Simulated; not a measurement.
# AlBH (quartet): one geometry, many settings at scale of all distances = 1.292, part 2 of 2

Gaussian basis; the settings change from run to run. Earlier steps stand in the parts before.

### 6 MP2 on UHF/aug-cc-pVDZ

in.yaml

```yaml
crystal:
  periodic: [false, false, false]
  atoms:
    - {symbol: B, position_ang: [0.000000, 0.000000, 2.347564]}
    - {symbol: Al, position_ang: [0.000000, 0.000000, -0.155040]}
    - {symbol: H, position_ang: [0.000000, 0.000000, -2.192524]}
basis:
  gaussian: {orbitals: aug-cc-pVDZ}
magnetization: {spin_polarized: true, initial_magnetization: 3}
correlation: {method: mp2, electrons: valence}
accuracy: high
scf: {lower_state_search: light}
```

Command:

```console
dft run in.yaml --threads 1 --pin off --events-out ev --progress --plain --max-ram 2393MiB
```

The log of the run:

```text
Functional definition: HF
  name "HF"
  cite "Fock, Z. Phys. 61, 126 (1930) doi:10.1007/BF01340294"
  parent pbe
  exchange = exact_x
  correlation = 0
1059 factors; integrals over basis functions are off by at most 3.3e-9 eV
mean field evaluation 1: about -7262.9397 eV, gradient 5.8e0 eV
mean field evaluation 2: about -7262.9571 eV, gradient 5.8e0 eV
mean field evaluation 4: about -7263.7964 eV, gradient 1.8e0 eV
mean field evaluation 8: about -7263.9861 eV, gradient 4.7e-1 eV
mean field evaluation 16: about -7264.0243 eV, gradient 1.9e-4 eV
mean field evaluation 32: about -7263.0840 eV, gradient 7.6e-5 eV
mean field evaluation 64: about -7264.0223 eV, gradient 2.1e-1 eV
mean field evaluation 96: about -7263.1266 eV, gradient 5.1e-1 eV
mean field evaluation 128: about -7264.0199 eV, gradient 1.5e-1 eV
mean field evaluation 160: about -7264.0265 eV, gradient 9.9e-2 eV
mean field evaluation 192: about -7263.0862 eV, gradient 2.7e-2 eV
mean field evaluation 224: about -7263.3478 eV, gradient 8.7e-1 eV
mean field evaluation 256: about -7264.0243 eV, gradient 1.2e-2 eV
mean field -7264.02793165 eV, -266.9481027533 hartree, gradient 2.8e-8 eV, S^2 3.933424; 19 other end points of the search recorded, 0 dependent functions left out
6 core orbitals not correlated: weight in the atoms' cores, before any rotation towards them, 1.000 or more for the frozen orbitals, at most 0.000 for the correlated occupied ones
reference -7264.02793165 eV, -266.9481027533 hartree; 5, 2 occupied and 48, 51 virtual orbitals, 1059 factors
second order -2.50364707 eV of doubles, -0.00000000 eV of singles
Total energy: -7266.53157873 eV, -267.0401100862 hartree
```

Run time: 3.3 s. Hardware: 1 thread of INTEL XEON PLATINUM 8581C at 2.30GHz, shared host.

From the report: ⟨S²⟩ of the determinant 3.933 (pure quartet: 3.75).

### 7 HF (UHF)/def2-mTZVP

Changes to in.yaml since step 6:

```diff
@@ -7,6 +7,7 @@
 basis:
-  gaussian: {orbitals: aug-cc-pVDZ}
+  gaussian: {orbitals: def2-mTZVP}
 magnetization: {spin_polarized: true, initial_magnetization: 3}
-correlation: {method: mp2, electrons: valence}
+hamiltonian: {xc: hf}
 accuracy: high
-scf: {lower_state_search: light}
+scf: {lower_state_search: full}
+output: {orbitals: {seedname: orbitals}}
```

Same command.

The log of the run:

```text
Functional definition: HF
  name "HF"
  cite "Fock, Z. Phys. 61, 126 (1930) doi:10.1007/BF01340294"
  parent pbe
  exchange = exact_x
  correlation = 0
771 factors; integrals over basis functions are off by at most 3.2e-9 eV
mean field evaluation 1: about -7262.8556 eV, gradient 5.6e0 eV
mean field evaluation 2: about -7262.8869 eV, gradient 5.7e0 eV
mean field evaluation 4: about -7263.6345 eV, gradient 2.0e0 eV
mean field evaluation 8: about -7263.8926 eV, gradient 4.9e-1 eV
mean field evaluation 16: about -7263.9355 eV, gradient 2.7e-6 eV
mean field evaluation 32: about -7263.8694 eV, gradient 3.0e-1 eV
mean field evaluation 64: about -7261.0562 eV, gradient 1.1e1 eV
mean field evaluation 96: about -7263.3365 eV, gradient 5.4e-1 eV
mean field evaluation 128: about -7263.4236 eV, gradient 5.7e-1 eV
mean field evaluation 160: about -7263.7009 eV, gradient 1.2e0 eV
mean field evaluation 192: about -7263.9355 eV, gradient 1.8e-8 eV
mean field evaluation 224: about -7263.3475 eV, gradient 6.8e-4 eV
mean field evaluation 256: about -7263.1233 eV, gradient 6.9e-1 eV
mean field evaluation 288: about -7263.3475 eV, gradient 1.5e-2 eV
mean field evaluation 320: about -7263.3475 eV, gradient 6.8e-3 eV
mean field -7263.93546575 eV, -266.9447046942 hartree, gradient 8.7e-8 eV, S^2 3.932298; 9 other end points of the search recorded, 0 dependent functions left out
reference -7263.93546575 eV, -266.9447046942 hartree; 11, 8 occupied and 33, 36 virtual orbitals, 771 factors
Total energy: -7263.93546575 eV, -266.9447046942 hartree
```

Wall time 1.2 s (1 thread of INTEL XEON PLATINUM 8581C at 2.30GHz, shared host).

From the report: ⟨S²⟩ of the determinant 3.932 (pure quartet: 3.75).

### 8 NEVPT4(SD)(7,7)/STO-3G

in.yaml

```yaml
crystal:
  periodic: [false, false, false]
  atoms:
    - {symbol: B, position_ang: [0.000000, 0.000000, 2.347564]}
    - {symbol: Al, position_ang: [0.000000, 0.000000, -0.155040]}
    - {symbol: H, position_ang: [0.000000, 0.000000, -2.192524]}
basis:
  gaussian: {orbitals: STO-3G}
magnetization: {spin_polarized: false, initial_magnetization: 3}
correlation: {method: fic_nevpt4_sd, electrons: outside_noble_gas, active_space: {window: {electrons: 7, orbitals: 7}}}
```

The command is unchanged.

The log of the run:

```text
Functional definition: HF
  name "HF"
  cite "Fock, Z. Phys. 61, 126 (1930) doi:10.1007/BF01340294"
  parent pbe
  exchange = exact_x
  correlation = 0
166 factors; integrals over basis functions are off by at most 5.8e-5 eV
mean field evaluation 1: about -7168.2835 eV, gradient 1.4e1 eV
mean field evaluation 2: about -7168.2935 eV, gradient 1.4e1 eV
mean field evaluation 4: about -7169.6260 eV, gradient 8.6e0 eV
mean field evaluation 8: about -7170.5255 eV, gradient 2.6e0 eV
mean field evaluation 16: about -7172.2221 eV, gradient 2.1e-2 eV
mean field evaluation 32: about -7168.5192 eV, gradient 7.4e0 eV
mean field evaluation 64: about -7171.5263 eV, gradient 3.1e0 eV
mean field evaluation 96: about -7166.8599 eV, gradient 1.3e1 eV
mean field -7172.22207247 eV, -263.5742996564 hartree, gradient 8.1e-7 eV, S^2 3.750000; 8 other end points of the search recorded, 0 dependent functions left out
reference -7172.22207247 eV, -263.5742996564 hartree; 11, 8 occupied and 4, 7 virtual orbitals, 166 factors
state -7173.57921082 eV, -263.6241735709 hartree
state -7173.57921082 eV, -263.6241735709 hartree; corrected -7174.14501744 eV, -263.6449665807 hartree
state -7172.88133877 eV, -263.5985272461 hartree
state -7172.88133877 eV, -263.5985272461 hartree; corrected -7174.01026800 eV, -263.6400146303 hartree
state -7173.57921082 eV, -263.6241735709 hartree; corrected -7174.14501744 eV, -263.6449665807 hartree
Total energy: -7174.14501744 eV, -263.6449665807 hartree
```

It took 1.7 s on 1 thread of INTEL XEON PLATINUM 8581C at 2.30GHz, shared host.

From the report: 128 determinants; active occupations 1.96, 1.89, 1.03, 1.00, 0.97, 0.10, 0.06.

### 9 MRCISD+Q(relaxed)(7,6)/6-31G

in.yaml

```yaml
crystal:
  periodic: [false, false, false]
  atoms:
    - {symbol: B, position_ang: [0.000000, 0.000000, 2.347564]}
    - {symbol: Al, position_ang: [0.000000, 0.000000, -0.155040]}
    - {symbol: H, position_ang: [0.000000, 0.000000, -2.192524]}
basis:
  gaussian: {orbitals: 6-31G}
magnetization: {spin_polarized: false, initial_magnetization: 3}
correlation: {method: fic_mrcisd_q_relaxed, electrons: outside_noble_gas, active_space: {window: {electrons: 7, orbitals: 6}}}
```

Launched as before.

The log of the run:

```text
Functional definition: HF
  name "HF"
  cite "Fock, Z. Phys. 61, 126 (1930) doi:10.1007/BF01340294"
  parent pbe
  exchange = exact_x
  correlation = 0
296 factors; integrals over basis functions are off by at most 1.1e-4 eV
mean field evaluation 1: about -7261.5123 eV, gradient 5.6e0 eV
mean field evaluation 2: about -7261.5328 eV, gradient 5.6e0 eV
mean field evaluation 4: about -7262.2173 eV, gradient 1.6e0 eV
mean field evaluation 8: about -7262.4167 eV, gradient 8.1e-1 eV
mean field evaluation 16: about -7262.7286 eV, gradient 1.8e0 eV
mean field evaluation 32: about -7261.8993 eV, gradient 8.4e-1 eV
mean field evaluation 64: about -7260.1902 eV, gradient 1.0e1 eV
mean field evaluation 96: about -7261.8889 eV, gradient 3.5e-1 eV
mean field evaluation 128: about -7259.3177 eV, gradient 1.1e1 eV
mean field evaluation 160: about -7262.7722 eV, gradient 1.3e0 eV
mean field evaluation 192: about -7262.0344 eV, gradient 8.9e-1 eV
mean field evaluation 224: about -7262.4718 eV, gradient 1.2e0 eV
mean field -7262.81871586 eV, -266.9036648927 hartree, gradient 9.2e-6 eV, S^2 3.750000; 17 other end points of the search recorded, 0 dependent functions left out
reference -7262.81871586 eV, -266.9036648927 hartree; 11, 8 occupied and 13, 16 virtual orbitals, 296 factors
state -7263.55406999 eV, -266.9306886585 hartree
contracted CI cycle   1: correlation -0.00000000 eV, -0.0000000000 hartree, residual 6.87e0 eV
contracted CI cycle   2: correlation -1.67300925 eV, -0.0614819560 hartree, residual 2.27e0 eV
contracted CI cycle   3: correlation -1.90564207 eV, -0.0700310544 hartree, residual 1.25e0 eV
contracted CI cycle   4: correlation -1.97533448 eV, -0.0725922034 hartree, residual 9.50e-1 eV
contracted CI cycle   5: correlation -2.01699484 eV, -0.0741231931 hartree, residual 6.57e-1 eV
contracted CI cycle   6: correlation -2.03673517 eV, -0.0748486368 hartree, residual 5.17e-1 eV
contracted CI cycle   7: correlation -2.04715763 eV, -0.0752316553 hartree, residual 3.00e-1 eV
contracted CI cycle   8: correlation -2.05062942 eV, -0.0753592413 hartree, residual 1.66e-1 eV
contracted CI cycle   9: correlation -2.05162150 eV, -0.0753956996 hartree, residual 9.69e-2 eV
contracted CI cycle  10: correlation -2.05199341 eV, -0.0754093669 hartree, residual 6.19e-2 eV
contracted CI cycle  11: correlation -2.05211542 eV, -0.0754138506 hartree, residual 3.58e-2 eV
contracted CI cycle  12: correlation -2.05216379 eV, -0.0754156284 hartree, residual 1.72e-2 eV
contracted CI cycle  13: correlation -2.05217592 eV, -0.0754160740 hartree, residual 8.71e-3 eV
contracted CI cycle  14: correlation -2.05217927 eV, -0.0754161971 hartree, residual 4.74e-3 eV
contracted CI cycle  15: correlation -2.05218026 eV, -0.0754162335 hartree, residual 2.52e-3 eV
contracted CI cycle  16: correlation -2.05218052 eV, -0.0754162431 hartree, residual 1.46e-3 eV
contracted CI cycle  17: correlation -2.05218060 eV, -0.0754162459 hartree, residual 7.01e-4 eV
state -7263.55406999 eV, -266.9306886585 hartree; corrected -7266.10084820 eV, -267.0242810313 hartree
state -7263.55232085 eV, -266.9306243786 hartree
contracted CI cycle   1: correlation 0.00000000 eV, 0.0000000000 hartree, residual 6.77e0 eV
contracted CI cycle   2: correlation -1.68228216 eV, -0.0618227292 hartree, residual 2.32e0 eV
contracted CI cycle   3: correlation -1.94553811 eV, -0.0714972068 hartree, residual 1.32e0 eV
contracted CI cycle   4: correlation -2.03370026 eV, -0.0747371062 hartree, residual 9.61e-1 eV
contracted CI cycle   5: correlation -2.06850572 eV, -0.0760161830 hartree, residual 5.84e-1 eV
contracted CI cycle   6: correlation -2.08095719 eV, -0.0764737661 hartree, residual 3.35e-1 eV
contracted CI cycle   7: correlation -2.08449396 eV, -0.0766037400 hartree, residual 1.52e-1 eV
contracted CI cycle   8: correlation -2.08525061 eV, -0.0766315463 hartree, residual 6.60e-2 eV
contracted CI cycle   9: correlation -2.08539426 eV, -0.0766368256 hartree, residual 3.13e-2 eV
contracted CI cycle  10: correlation -2.08542266 eV, -0.0766378691 hartree, residual 1.44e-2 eV
contracted CI cycle  11: correlation -2.08542903 eV, -0.0766381034 hartree, residual 6.81e-3 eV
contracted CI cycle  12: correlation -2.08543054 eV, -0.0766381586 hartree, residual 3.07e-3 eV
contracted CI cycle  13: correlation -2.08543088 eV, -0.0766381712 hartree, residual 1.61e-3 eV
contracted CI cycle  14: correlation -2.08543099 eV, -0.0766381752 hartree, residual 8.24e-4 eV
contracted CI cycle  15: correlation -2.08543101 eV, -0.0766381762 hartree, residual 4.81e-4 eV
contracted CI cycle  16: correlation -2.08543102 eV, -0.0766381765 hartree, residual 2.75e-4 eV
contracted CI cycle  17: correlation -2.08543103 eV, -0.0766381766 hartree, residual 1.59e-4 eV
state -7263.55232085 eV, -266.9306243786 hartree; corrected -7266.14166196 eV, -267.0257809093 hartree
state -7263.55232085 eV, -266.9306243786 hartree; corrected -7266.14166196 eV, -267.0257809093 hartree
state -7263.40754804 eV, -266.9253040761 hartree
contracted CI cycle   1: correlation 0.00000000 eV, 0.0000000000 hartree, residual 7.27e0 eV
contracted CI cycle   2: correlation -1.81904452 eV, -0.0668486531 hartree, residual 2.52e0 eV
contracted CI cycle   3: correlation -2.07266840 eV, -0.0761691587 hartree, residual 1.39e0 eV
contracted CI cycle   4: correlation -2.15955005 eV, -0.0793620004 hartree, residual 6.81e-1 eV
contracted CI cycle   5: correlation -2.17863175 eV, -0.0800632400 hartree, residual 3.65e-1 eV
contracted CI cycle   6: correlation -2.18437150 eV, -0.0802741722 hartree, residual 2.11e-1 eV
contracted CI cycle   7: correlation -2.18661087 eV, -0.0803564672 hartree, residual 1.14e-1 eV
contracted CI cycle   8: correlation -2.18718801 eV, -0.0803776769 hartree, residual 5.61e-2 eV
contracted CI cycle   9: correlation -2.18730199 eV, -0.0803818657 hartree, residual 3.02e-2 eV
contracted CI cycle  10: correlation -2.18734134 eV, -0.0803833117 hartree, residual 1.57e-2 eV
contracted CI cycle  11: correlation -2.18735031 eV, -0.0803836414 hartree, residual 6.97e-3 eV
contracted CI cycle  12: correlation -2.18735214 eV, -0.0803837084 hartree, residual 2.90e-3 eV
contracted CI cycle  13: correlation -2.18735249 eV, -0.0803837215 hartree, residual 1.49e-3 eV
contracted CI cycle  14: correlation -2.18735259 eV, -0.0803837252 hartree, residual 7.95e-4 eV
contracted CI cycle  15: correlation -2.18735262 eV, -0.0803837261 hartree, residual 4.51e-4 eV
contracted CI cycle  16: correlation -2.18735263 eV, -0.0803837264 hartree, residual 1.99e-4 eV
state -7263.40754804 eV, -266.9253040761 hartree; corrected -7265.97656669 eV, -267.0197137701 hartree
state -7263.55232085 eV, -266.9306243786 hartree; corrected -7266.14166196 eV, -267.0257809093 hartree
WARN: the results are in doubt because another end's mean lies 0.002 eV lower, and its corrected mean 0.041 eV higher
Total energy: -7266.14166196 eV, -267.0257809093 hartree
In doubt: another end's mean lies 0.002 eV lower, and its corrected mean 0.041 eV higher
```

It took 2 s on 1 thread of INTEL XEON PLATINUM 8581C at 2.30GHz, shared host.

From the report: 32 determinants; active occupations 2.00, 1.92, 1.00, 1.00, 1.00, 0.08. Mind the lines of doubt at the end of the log.

### 10 NEVPT4(SD)(5,6)/6-31G

Changes to in.yaml since step 9:

```diff
@@ -9,2 +9,2 @@
 magnetization: {spin_polarized: false, initial_magnetization: 3}
-correlation: {method: fic_mrcisd_q_relaxed, electrons: outside_noble_gas, active_space: {window: {electrons: 7, orbitals: 6}}}
+correlation: {method: fic_nevpt4_sd, electrons: all, active_space: {window: {electrons: 5, orbitals: 6}}}
```

Same command.

The log of the run:

```text
Functional definition: HF
  name "HF"
  cite "Fock, Z. Phys. 61, 126 (1930) doi:10.1007/BF01340294"
  parent pbe
  exchange = exact_x
  correlation = 0
296 factors; integrals over basis functions are off by at most 1.1e-4 eV
mean field evaluation 1: about -7261.5123 eV, gradient 5.6e0 eV
mean field evaluation 2: about -7261.5328 eV, gradient 5.6e0 eV
mean field evaluation 4: about -7262.2173 eV, gradient 1.6e0 eV
mean field evaluation 8: about -7262.4167 eV, gradient 8.1e-1 eV
mean field evaluation 16: about -7262.7286 eV, gradient 1.8e0 eV
mean field evaluation 32: about -7261.8993 eV, gradient 8.4e-1 eV
mean field evaluation 64: about -7260.1902 eV, gradient 1.0e1 eV
mean field evaluation 96: about -7261.8889 eV, gradient 3.5e-1 eV
mean field evaluation 128: about -7259.3177 eV, gradient 1.1e1 eV
mean field evaluation 160: about -7262.7722 eV, gradient 1.3e0 eV
mean field evaluation 192: about -7262.0344 eV, gradient 8.9e-1 eV
mean field evaluation 224: about -7262.4718 eV, gradient 1.2e0 eV
mean field -7262.81871586 eV, -266.9036648927 hartree, gradient 9.2e-6 eV, S^2 3.750000; 17 other end points of the search recorded, 0 dependent functions left out
reference -7262.81871586 eV, -266.9036648927 hartree; 11, 8 occupied and 13, 16 virtual orbitals, 296 factors
state -7263.94683406 eV, -266.9451224715 hartree
state -7263.94683406 eV, -266.9451224715 hartree; corrected -7265.66704122 eV, -267.0083389189 hartree
state -7263.83271673 eV, -266.9409287370 hartree
state -7263.83271673 eV, -266.9409287370 hartree; corrected -7265.79064689 eV, -267.0128813434 hartree
state -7263.83271673 eV, -266.9409287370 hartree; corrected -7265.79064689 eV, -267.0128813434 hartree
the orbitals are reached from a further start. From the first start the search ends at -7263.94673731 eV, -266.9451189161 hartree
WARN: the results are in doubt because another end's mean lies 0.114 eV lower, and its corrected mean 0.124 eV higher
Total energy: -7265.79064689 eV, -267.0128813434 hartree
In doubt: another end's mean lies 0.114 eV lower, and its corrected mean 0.124 eV higher
```

It took 1.9 s on 1 thread of INTEL XEON PLATINUM 8581C at 2.30GHz, shared host.

From the report: 24 determinants; active occupations 1.92, 1.03, 0.95, 0.95, 0.07, 0.07. The program marks this result as in doubt; its last lines say why.

### 11 The runs in one table

Where basis and cores are those of an earlier FCI/6-31G run (-7265.9580 eV), and the records show the same count of frozen orbitals and kind of state, the miss against it is given; a blank cell means that this couldn't be shown. † marks a result that the program doubts.

| level | correlated | functions | energy (eV) | from FCI (meV) | time |
| --- | --- | --- | --- | --- | --- |
| HF (UHF)/6-31G* |  | 36 | -7263.3050 |  | 0.6 s |
| NEVPT2(3,7)/STO-3G | all | 15 | -7173.2753 |  | 0.27 s |
| MRCISD+Q(relaxed)(5,4)/6-31G † | outside noble gas | 24 | -7265.9581 | -0.1 | 1.5 s |
| MRCISD+Q(relaxed)(7,6)/6-31G (mean of several states) | valence | 24 | -7264.8558 |  | 2.7 s |
| MP2 on UHF/aug-cc-pVDZ | valence | 59 | -7266.5316 |  | 3.3 s |
| HF (UHF)/def2-mTZVP |  | 44 | -7263.9355 |  | 1.2 s |
| NEVPT4(SD)(7,7)/STO-3G | outside noble gas | 15 | -7174.1450 |  | 1.7 s |
| MRCISD+Q(relaxed)(7,6)/6-31G † | outside noble gas | 24 | -7266.1417 | -183.7 | 2 s |
| NEVPT4(SD)(5,6)/6-31G † | all | 24 | -7265.7906 |  | 1.9 s |

### 12 What came out

What follows sums up all 2 parts.

```
quantity                          value
    runs                              9
quickest     NEVPT2(3,7)/STO-3G, 0.27 s
 slowest  MP2 on UHF/aug-cc-pVDZ, 3.3 s
```

Total energies in different bases, with other cores or another treatment of relativity can't be set against each other. MP2 on UHF/aug-cc-pVDZ took 12 times as long as NEVPT2(3,7)/STO-3G; the jobs differ in more than the method. Among the correlated runs with a miss given, it spans -184 to -0 meV.

Hardware used for the timed runs behind this: one thread of Intel Xeon Platinum 8581C. The machines were shared, and the program was a development build.
